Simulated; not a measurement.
# C₆H₁₂: single points with varied inputs

Aim: run C₆H₁₂ under a spread of inputs, and see what each costs and gives.

Method: the settings change from run to run; program: unnamed code, Gaussian basis.

**1. The molecule**

The geometry comes from an earlier relaxation with PBE0-D4 in a triple-zeta def2 set; it is a stationary point, not always the lowest conformer.

SMILES `C=C(C)C(C)C`, 18 atoms, charge 0, spin multiplicity 1.

Atoms are counted from 1 here; the program's logs count them from 0.

Bond lengths: C1–C2 1.329 Å, C1–H7 1.085 Å, C1–H8 1.085 Å, C2–C3 1.497 Å, C2–C4 1.510 Å, C3–H9 1.094 Å, C3–H10 1.094 Å, C3–H11 1.091 Å, C4–C5 1.527 Å, C4–C6 1.527 Å, C4–H12 1.096 Å, C5–H13 1.093 Å, C5–H14 1.092 Å, C5–H15 1.093 Å, C6–H16 1.092 Å, C6–H17 1.093 Å, C6–H18 1.093 Å. Angles: C2–C1–H7 121.4°, C2–C1–H8 121.6°, H7–C1–H8 117.0°, C1–C2–C3 121.4°, C1–C2–C4 120.8°, C3–C2–C4 117.8°, C2–C3–H9 111.4°, C2–C3–H10 111.4°, C2–C3–H11 111.0°, H9–C3–H10 106.7°, H9–C3–H11 108.0°, H10–C3–H11 108.0°, C2–C4–C5 111.9°, C2–C4–C6 111.9°, C2–C4–H12 106.6°, C5–C4–C6 110.6°, C5–C4–H12 107.7°, C6–C4–H12 107.7° and more.

**2. B3LYP/cc-pVTZ**

This run has D3(BJ) dispersion.

in.yaml reads:

```yaml
crystal:
  periodic: [false, false, false]
  atoms:
    - {symbol: C, position_ang: [-0.859808, -1.751698, 0.922814]}
    - {symbol: C, position_ang: [-0.090338, -0.733682, 0.549902]}
    - {symbol: C, position_ang: [1.254033, -0.505594, 1.168507]}
    - {symbol: C, position_ang: [-0.548741, 0.232629, -0.515990]}
    - {symbol: C, position_ang: [0.368594, 0.213425, -1.736071]}
    - {symbol: C, position_ang: [-0.693016, 1.652434, 0.026254]}
    - {symbol: H, position_ang: [-1.833909, -1.916970, 0.474394]}
    - {symbol: H, position_ang: [-0.543188, -2.453546, 1.687116]}
    - {symbol: H, position_ang: [1.310247, 0.475027, 1.650730]}
    - {symbol: H, position_ang: [2.049098, -0.533365, 0.417313]}
    - {symbol: H, position_ang: [1.472938, -1.264621, 1.920283]}
    - {symbol: H, position_ang: [-1.540228, -0.103813, -0.838572]}
    - {symbol: H, position_ang: [-0.036846, 0.848446, -2.527859]}
    - {symbol: H, position_ang: [0.478187, -0.798022, -2.133677]}
    - {symbol: H, position_ang: [1.364844, 0.592010, -1.492498]}
    - {symbol: H, position_ang: [-1.348830, 1.678376, 0.899396]}
    - {symbol: H, position_ang: [0.275028, 2.069406, 0.316562]}
    - {symbol: H, position_ang: [-1.115867, 2.310759, -0.736902]}
basis:
  gaussian: {orbitals: cc-pVTZ}
hamiltonian: {xc: {name: B3LYP}, dispersion: d3bj}
```

On the command line:

```sh
$ dft run in.yaml --threads 2 --pin off --events-out ev --progress --plain --max-ram 32768MiB --backend cuda --devices 0, --max-vram 18GiB
```

Standard output:

```text
Functional definition: B3LYP
  name "B3LYP"
  cite "Stephens, Devlin, Chabalowski & Frisch, J. Phys. Chem. 98, 11623 (1994) doi:10.1021/j100096a001"
  cite "Becke, Phys. Rev. A 38, 3098 (1988) doi:10.1103/PhysRevA.38.3098"
  cite "Lee, Yang & Parr, Phys. Rev. B 37, 785 (1988) doi:10.1103/PhysRevB.37.785"
  cite "Vosko, Wilk & Nusair, Can. J. Phys. 58, 1200 (1980) doi:10.1139/p80-159"
  parameter a0 = 0.2
  parameter ax = 0.72
  parameter ac = 0.81
  exchange = (1 - a0 - ax)*slater_x + ax*b88_x + a0*exact_x
  correlation = (1 - ac)*vwn_rpa_c + ac*lyp_c
1704 factors; their error is unknown
mean field evaluation 1: about -6404.4564 eV, gradient 8.2e1 eV
mean field evaluation 2: about -6394.1076 eV, gradient 1.0e2 eV
mean field evaluation 4: about -6420.1791 eV, gradient 8.9e0 eV
mean field evaluation 8: about -6420.3229 eV, gradient 4.8e-1 eV
mean field evaluation 16: about -6420.3233 eV, gradient 7.5e-5 eV
mean field -6420.32325943 eV, -235.9425279327 hartree, gradient 7.5e-5 eV, S^2 0.000000; 0 other end points of the search recorded, 0 dependent functions left out
reference -6420.32357426 eV, -235.9425395024 hartree; 24, 24 occupied and 324, 324 virtual orbitals, 1704 factors
Total energy: -6421.00940450 eV, -235.9677432988 hartree
```

Run time: 14 s. Hardware: 1 × H100 (card shared with other runs) with 2 threads of AMD EPYC 7R13, shared host; peak host memory 0.85 GiB.

**3. B2PLYP/STO-3G**

This run has finite nuclei, the search for lower states set to light.

in.yaml, as its differences from that of step 2:

```diff
@@ -22,3 +22,5 @@
 basis:
-  gaussian: {orbitals: cc-pVTZ}
-hamiltonian: {xc: {name: B3LYP}, dispersion: d3bj}
+  gaussian: {orbitals: STO-3G, nuclear_model: gaussian}
+hamiltonian: {xc: {name: B2PLYP}}
+scf: {lower_state_search: light}
+output: {forces: true}
```

On the command line:

```sh
$ dft run in.yaml --threads 2 --pin off --events-out ev --progress --plain --max-ram 32768MiB --backend cpu
```

Standard output, shortened:

```text
Functional definition: B2PLYP
  name "B2PLYP"
  cite "Grimme, J. Chem. Phys. 124, 034108 (2006) doi:10.1063/1.2148954"
  cite "Becke, Phys. Rev. A 38, 3098 (1988) doi:10.1103/PhysRevA.38.3098"
  cite "Lee, Yang & Parr, Phys. Rev. B 37, 785 (1988) doi:10.1103/PhysRevB.37.785"
[...]
591 factors; integrals over basis functions are off by at most 3.9e-5 eV
[...]
mean field -6325.79801352 eV, -232.4687892171 hartree, gradient 4.3e-6 eV, S^2 0.000000; 0 other end points of the search recorded, 0 dependent functions left out
6 core orbitals not correlated: weight in the atoms' cores, before any rotation towards them, 1.000 or more for the frozen orbitals, at most 0.000 for the correlated occupied ones
reference -6325.79815434 eV, -232.4687943921 hartree; 18, 18 occupied and 18, 18 virtual orbitals, 591 factors
second order -11.14932793 eV of doubles, -0.00000000 eV of singles
[...]
Atom 8 at     1.310247     0.475027     1.650730 Å, force    -0.006281     0.263190     0.161110 eV/Å
Atom 9 at     2.049098    -0.533365     0.417313 Å, force     0.218893    -0.044474    -0.214909 eV/Å
Atom 10 at     1.472938    -1.264621     1.920283 Å, force     0.071848    -0.244143     0.242505 eV/Å
Atom 11 at    -1.540228    -0.103813    -0.838572 Å, force    -0.350693    -0.065751    -0.156388 eV/Å
Atom 12 at    -0.036846     0.848446    -2.527859 Å, force    -0.142257     0.153116    -0.221346 eV/Å
Atom 13 at     0.478187    -0.798022    -2.133677 Å, force     0.010870    -0.298373    -0.105993 eV/Å
Atom 14 at     1.364844     0.592010    -1.492498 Å, force     0.232660     0.071864     0.090623 eV/Å
Atom 15 at    -1.348830     1.678376     0.899396 Å, force    -0.200500    -0.011519     0.244612 eV/Å
Atom 16 at     0.275028     2.069406     0.316562 Å, force     0.237414     0.062708     0.081196 eV/Å
Atom 17 at    -1.115867     2.310759    -0.736902 Å, force    -0.148199     0.161829    -0.210101 eV/Å
Dipole moment:     0.039302     0.063024    -0.028023 e Å
```

Run time: 3.7 s. Hardware: 2 threads of AMD EPYC 7R13, shared host.

Largest force 1.215 eV/Å, dipole 0.38 D.

**4. r2SCAN50/def2-SVP**

in.yaml, as its differences from that of step 3:

```diff
@@ -22,5 +22,4 @@
 basis:
-  gaussian: {orbitals: STO-3G, nuclear_model: gaussian}
-hamiltonian: {xc: {name: B2PLYP}}
-scf: {lower_state_search: light}
+  gaussian: {orbitals: def2-SVP}
+hamiltonian: {xc: {name: r2SCAN50}}
 output: {forces: true}
```

Same command.

Standard output, shortened:

```text
Functional definition: r2SCAN50
  name "r2SCAN50"
  cite "Bursch, Neugebauer, Ehlert & Grimme, J. Chem. Phys. 156, 134105 (2022) doi:10.1063/5.0086040"
  cite "Furness, Kaplan, Ning, Perdew & Sun, J. Phys. Chem. Lett. 11, 8208 (2020) doi:10.1021/acs.jpclett.0c02405"
  cite "Furness, Kaplan, Ning, Perdew & Sun, J. Phys. Chem. Lett. 11, 9248 (2020) doi:10.1021/acs.jpclett.0c03077"
  parent r2scan
[...]
1495 factors; integrals over basis functions are off by at most 1.4e-3 eV
[...]
mean field -6408.12744635 eV, -235.4943400687 hartree, gradient 1.7e-5 eV, S^2 0.000000; 0 other end points of the search recorded, 0 dependent functions left out
[...]
reference -6408.12745301 eV, -235.4943403132 hartree; 24, 24 occupied and 120, 120 virtual orbitals, 1495 factors
Total energy: -6408.12745301 eV, -235.4943403132 hartree
[...]
Atom 8 at     1.310247     0.475027     1.650730 Å, force    -0.011229    -0.046988    -0.017258 eV/Å
Atom 9 at     2.049098    -0.533365     0.417313 Å, force    -0.039606    -0.008730     0.030403 eV/Å
Atom 10 at     1.472938    -1.264621     1.920283 Å, force    -0.001963     0.031770    -0.027037 eV/Å
Atom 11 at    -1.540228    -0.103813    -0.838572 Å, force     0.057420     0.020546     0.018789 eV/Å
Atom 12 at    -0.036846     0.848446    -2.527859 Å, force     0.015980    -0.024215     0.022616 eV/Å
Atom 13 at     0.478187    -0.798022    -2.133677 Å, force    -0.005258     0.029226     0.013138 eV/Å
Atom 14 at     1.364844     0.592010    -1.492498 Å, force    -0.027202    -0.009786    -0.010137 eV/Å
Atom 15 at    -1.348830     1.678376     0.899396 Å, force     0.018923    -0.002984    -0.027098 eV/Å
Atom 16 at     0.275028     2.069406     0.316562 Å, force    -0.028988    -0.009818    -0.008778 eV/Å
Atom 17 at    -1.115867     2.310759    -0.736902 Å, force     0.012389    -0.018495     0.029755 eV/Å
Dipole moment:     0.058052     0.086948    -0.036424 e Å
```

Wall time 11 s (2 threads of AMD EPYC 7R13, shared host); peak memory 0.41 GiB.

Largest force 0.181 eV/Å, dipole 0.53 D.

**5. revPBE0/def2-mTZVPP**

Set apart from the defaults: D3(BJ) with three-body dispersion.

in.yaml, as its differences from that of step 4:

```diff
@@ -22,4 +22,3 @@
 basis:
-  gaussian: {orbitals: def2-SVP}
-hamiltonian: {xc: {name: r2SCAN50}}
-output: {forces: true}
+  gaussian: {orbitals: def2-mTZVPP}
+hamiltonian: {xc: {name: revPBE0}, dispersion: d3bjatm}
```

Launched as before.

Standard output:

```text
Functional definition: revPBE0
  name "revPBE0"
  cite "Zhang & Yang, Phys. Rev. Lett. 80, 890 (1998) doi:10.1103/PhysRevLett.80.890"
  cite "Adamo & Barone, J. Chem. Phys. 110, 6158 (1999) doi:10.1063/1.478522"
  cite "Perdew, Burke & Ernzerhof, Phys. Rev. Lett. 77, 3865 (1996) doi:10.1103/PhysRevLett.77.3865"
  parameter a = 0.25
  parameter kappa = 1.245
  parameter beta = 0.06672455060314922
  exchange = (1 - a)*pbe_x(kappa = kappa, mu = beta*pi^2/3) + a*exact_x
  correlation = pbe_c(beta = beta)
1800 factors; their error is unknown
mean field evaluation 1: about -6405.0090 eV, gradient 7.1e1 eV
mean field evaluation 2: about -6399.7344 eV, gradient 8.2e1 eV
mean field evaluation 4: about -6417.0040 eV, gradient 5.5e0 eV
mean field evaluation 8: about -6417.0659 eV, gradient 4.3e-2 eV
mean field evaluation 16: about -6417.0516 eV, gradient 6.0e-5 eV
mean field -6417.05157570 eV, -235.8222957733 hartree, gradient 6.0e-5 eV, S^2 0.000000; 0 other end points of the search recorded, 0 dependent functions left out
reference -6417.05161512 eV, -235.8222972218 hartree; 24, 24 occupied and 150, 150 virtual orbitals, 1800 factors
Total energy: -6417.93734137 eV, -235.8548470610 hartree
```

It took 3.6 s on 2 threads of AMD EPYC 7R13, shared host; peak memory 0.37 GiB.

**6. B2GP-PLYP/aug-cc-pVTZ**

Options: atoms shaken by 0.08 Å, density fitting with def2-universal-jkfit, high accuracy.

in.yaml reads:

```yaml
crystal:
  periodic: [false, false, false]
  atoms:
    - {symbol: C, position_ang: [-0.798089, -1.799041, 0.978202]}
    - {symbol: C, position_ang: [-0.064995, -0.790459, 0.599154]}
    - {symbol: C, position_ang: [1.332639, -0.422935, 1.127587]}
    - {symbol: C, position_ang: [-0.642185, 0.211834, -0.409616]}
    - {symbol: C, position_ang: [0.420319, 0.251080, -1.689395]}
    - {symbol: C, position_ang: [-0.587645, 1.671415, 0.034798]}
    - {symbol: H, position_ang: [-1.843496, -2.040628, 0.621270]}
    - {symbol: H, position_ang: [-0.598321, -2.301723, 1.562574]}
    - {symbol: H, position_ang: [1.365406, 0.533274, 1.580097]}
    - {symbol: H, position_ang: [2.073154, -0.481938, 0.387011]}
    - {symbol: H, position_ang: [1.566780, -1.277586, 1.934236]}
    - {symbol: H, position_ang: [-1.494846, -0.125525, -0.693935]}
    - {symbol: H, position_ang: [-0.079976, 0.738029, -2.584864]}
    - {symbol: H, position_ang: [0.491733, -0.789639, -2.222483]}
    - {symbol: H, position_ang: [1.427158, 0.572360, -1.463029]}
    - {symbol: H, position_ang: [-1.343121, 1.685740, 0.920369]}
    - {symbol: H, position_ang: [0.313251, 2.012896, 0.277202]}
    - {symbol: H, position_ang: [-1.161240, 2.284104, -0.738101]}
basis:
  gaussian: {orbitals: aug-cc-pVTZ, fitting: {mean_field: def2-universal-jkfit}}
hamiltonian: {xc: {name: B2GP-PLYP}}
accuracy: high
output: {forces: true}
```

On the command line:

```sh
$ dft run in.yaml --threads 2 --pin off --events-out ev --progress --plain --max-ram 32768MiB --backend cuda --devices 0, --max-vram 18GiB
```

Standard output, shortened:

```text
Functional definition: B2GP-PLYP
  name "B2GP-PLYP"
  cite "Karton, Tarnopolsky, Lamère, Schatz & Martin, J. Phys. Chem. A 112, 12868 (2008) doi:10.1021/jp801805p"
  cite "Becke, Phys. Rev. A 38, 3098 (1988) doi:10.1103/PhysRevA.38.3098"
  cite "Lee, Yang & Parr, Phys. Rev. B 37, 785 (1988) doi:10.1103/PhysRevB.37.785"
[...]
666 factors; integrals over basis functions are off by at most 9.9e-1 eV
[...]
mean field -6396.31235835 eV, -235.0601435932 hartree, gradient 3.7e-8 eV, S^2 0.000000; 0 other end points of the search recorded, 0 dependent functions left out
6 core orbitals not correlated: weight in the atoms' cores, before any rotation towards them, 1.000 or more for the frozen orbitals, at most 0.000 for the correlated occupied ones
reference -6396.31238620 eV, -235.0601446165 hartree; 18, 18 occupied and 528, 528 virtual orbitals, 666 factors
[...]
Atom 8 at     1.365406     0.533274     1.580097 Å, force    -0.075032     0.799257     0.548868 eV/Å
Atom 9 at     2.073154    -0.481938     0.387011 Å, force     0.886615    -0.123546    -1.040370 eV/Å
Atom 10 at     1.566780    -1.277586     1.934236 Å, force    -0.138785     2.166298    -1.592683 eV/Å
Atom 11 at    -1.494846    -0.125525    -0.693935 Å, force    -5.577464    -1.625193    -1.997258 eV/Å
Atom 12 at    -0.079976     0.738029    -2.584864 Å, force     0.863285     0.472862     1.421752 eV/Å
Atom 13 at     0.491733    -0.789639    -2.222483 Å, force     0.208079     1.339217     1.552136 eV/Å
Atom 14 at     1.427158     0.572360    -1.463029 Å, force    -0.202680     0.406625     0.035543 eV/Å
Atom 15 at    -1.343121     1.685740     0.920369 Å, force     1.630161     0.545937    -0.925587 eV/Å
Atom 16 at     0.313251     2.012896     0.277202 Å, force     3.482391     1.457905     0.855019 eV/Å
Atom 17 at    -1.161240     2.284104    -0.738101 Å, force     1.334018    -0.541125     0.866188 eV/Å
Dipole moment:     0.021241     0.066699    -0.007562 e Å
```

It took 24 s on 1 × H100 (card shared with other runs) with 2 threads of AMD EPYC 7R13, shared host; peak host memory 2.1 GiB.

Largest force 24.656 eV/Å, dipole 0.34 D.

(Part 1 of 2 ends here.)
